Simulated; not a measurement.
BN (zinc blende, space group No. 216) is relaxed with the unnamed program at the r²SCAN level (PAW). What lattice parameters of the conventional cell result?

a = 3.610 Å.

Is it a metal or does it have a gap at this level?

A gap of 5.00 eV, indirect.

Measured, for comparison: gap (eV) 6.20 [room temperature; 300 K; as given in arXiv:1206.3780] against 5.00; a (Å) 3.593 [static lattice; 0 K; as given in Tamar Goldzak, Xiao Wang, Hong-Zhou Ye et al., The Journal of Chemical Physics (2022), arXiv:2208.04865] against 3.610. The calculation is for a static lattice.

Space group F-43m (zinc blende). Symmetry was held in the r²SCAN relaxation.

Potentials: the later of the program's two PAW sets.
